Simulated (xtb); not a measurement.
# HF (hydrogen fluoride): GFN1-xTB

What is the vertical singlet–triplet gap of HF (hydrogen fluoride) at GFN1-xTB? 

The calculation is run with xtb 6.7.1.

8 further runs of the same task are left out: 8 set aside as unsound or not needed.

**Experimental background.**

NIST CCCBDB quotes, for the gas: dipole moment 1.82 D.

The results are compared with them further down.

## (1) The structure to begin with

HF has 2 atoms, charge 0, and is taken as a singlet. SMILES: `F`. The shape is that of a PBE0-D4/def2-TZVP optimisation.

Bond lengths: F1–H2 0.920 Å.

## (2) Energy and forces at GFN1-xTB

The input, xtb.inp:

```
$chrg 0
$spin 0
$end
```

The input, struc.xyz:

```xyz
2

F     -0.390000     0.144600    -0.196400
H      0.390000    -0.144600     0.196400
```

Started as:

```bash
xtb struc.xyz --grad --json --input xtb.inp --gfn1 | tee struc.out
```

Log:

```text
* xtb version 6.7.1
[...]
[WARNING] Please study the warnings concerning your input carefully
-1- prog_main_parseArguments: The use of '--gfn1' is discouraged, please use '--gfn 1' next time
########################################################################
[...]
          :  # basis functions                   6          :
[...]
          :  # electrons                         8          :
[...]
          :  Hamiltonian                  GFN1-xTB          :
[...]
          :  net charge                          0          :
          :  unpaired electrons                  0          :
[...]
   *** convergence criteria satisfied after 7 iterations ***
[...]
         ::                     SUMMARY                     ::
         :::::::::::::::::::::::::::::::::::::::::::::::::::::
         :: total energy              -5.659827229647 Eh    ::
         :: gradient norm              0.010307930171 Eh/a0 ::
         :: HOMO-LUMO gap              9.933563785698 eV    ::
         ::.................................................::
         :: SCC energy                -5.679983905143 Eh    ::
         :: -> electrostatic           0.025202966744 Eh    ::
         :: repulsion energy           0.020200008041 Eh    ::
         :: dispersion energy         -0.000043332546 Eh    ::
         :: halogen bond corr.         0.000000000000 Eh    ::
         :: add. restraining           0.000000000000 Eh    ::
         :: total charge               0.000000000000 e     ::
         :::::::::::::::::::::::::::::::::::::::::::::::::::::
[...]
         4        2.0000           -0.5376620             -14.6305 (HOMO)
         5                         -0.1726102              -4.6970 (LUMO)
[...]
     #   Z sym  total        # sym  WBO       # sym  WBO       # sym  WBO
 ---------------------------------------------------------------------------
     1   9 F    0.843 --     2 H    0.843
     2   1 H    0.843 --     1 F    0.843
 ---------------------------------------------------------------------------
[...]
          | TOTAL ENERGY               -5.659827229647 Eh   |
          | GRADIENT NORM               0.010307930171 Eh/α |
          | HOMO-LUMO GAP               9.933563785698 eV   |
           -------------------------------------------------
[...]
```

Standard error:

```text
normal termination of xtb
```

Wall time 0.026 s (1 thread of Intel Xeon Platinum 8259CL at 2.50GHz (Skylake/Cascade Lake), shared host).

## (3) The triplet at the same level

The input, geom.xyz:

```xyz
2
start
F     -0.39000000     0.14460000    -0.19640000
H      0.39000000    -0.14460000     0.19640000
```

Started as:

```bash
xtb geom.xyz --gfn 1 --grad --chrg 0 --uhf 2 --json > xtb.out 2> xtb.err
```

Log:

```text
* xtb version 6.7.1
[...]
          :  # basis functions                   6          :
[...]
          :  # electrons                         8          :
[...]
          :  Hamiltonian                  GFN1-xTB          :
[...]
          :  net charge                          0          :
          :  unpaired electrons                  2          :
[...]
   *** convergence criteria satisfied after 7 iterations ***
[...]
         ::                     SUMMARY                     ::
         :::::::::::::::::::::::::::::::::::::::::::::::::::::
         :: total energy              -5.197815257508 Eh    ::
         :: gradient norm              0.246096585271 Eh/a0 ::
         :: HOMO-LUMO gap              9.888126945115 eV    ::
         ::.................................................::
         :: SCC energy                -5.217971933004 Eh    ::
         :: -> electrostatic           0.013277895554 Eh    ::
         :: repulsion energy           0.020200008041 Eh    ::
         :: dispersion energy         -0.000043332546 Eh    ::
         :: halogen bond corr.         0.000000000000 Eh    ::
         :: add. restraining           0.000000000000 Eh    ::
         :: total charge               0.000000000000 e     ::
         :::::::::::::::::::::::::::::::::::::::::::::::::::::
[...]
         5        1.0000           -0.1397465              -3.8027 (HOMO)
         6                          0.2236355               6.0854 (LUMO)
[...]
     #   Z sym  total        # sym  WBO       # sym  WBO       # sym  WBO
 ---------------------------------------------------------------------------
     1   9 F    0.437 --     2 H    0.437
     2   1 H    0.437 --     1 F    0.437
 ---------------------------------------------------------------------------
[...]
          | TOTAL ENERGY               -5.197815257508 Eh   |
          | GRADIENT NORM               0.246096585271 Eh/α |
          | HOMO-LUMO GAP               9.888126945115 eV   |
           -------------------------------------------------
[...]
```

Standard error:

```text
normal termination of xtb
```

It took 0.03 s on 1 thread of Intel Xeon Platinum 8259CL at 2.50GHz (Skylake/Cascade Lake), shared host.

## (4) Summary of results

Level: GFN1-xTB.

```
                                        quantity         value
                           singlet: total energy   -5.65983 Eh
                          singlet: dipole moment        2.39 D
                            singlet: HOMO energy     -14.63 eV
                            singlet: LUMO energy      -4.70 eV
                          singlet: HOMO–LUMO gap       9.93 eV
                      singlet: dispersion energy  -0.11 kJ/mol
               singlet: largest force on an atom    0.375 eV/Å
                           triplet: total energy   -5.19782 Eh
                          triplet: dipole moment        0.79 D
            triplet: HOMO energy (partly filled)      -3.80 eV
                            triplet: LUMO energy       6.09 eV
                      triplet: dispersion energy  -0.11 kJ/mol
               triplet: largest force on an atom    8.948 eV/Å
vertical energy of the triplet above the singlet     12.572 eV
```

**Reading.** The method runs without spin polarisation, so open shells lack the exchange term that lowers high spin: such gaps come out too high and can have the wrong sign. The largest force (singlet) is 0.37 eV/Å: the shape isn't a stationary point for this species at this level. At this shape the triplet lies 12.57 eV (290 kcal/mol) above the singlet. Experiment gives 1.82 D for the dipole moment (NIST CCCBDB), so the computed value is 0.57 D (31 %) too high.
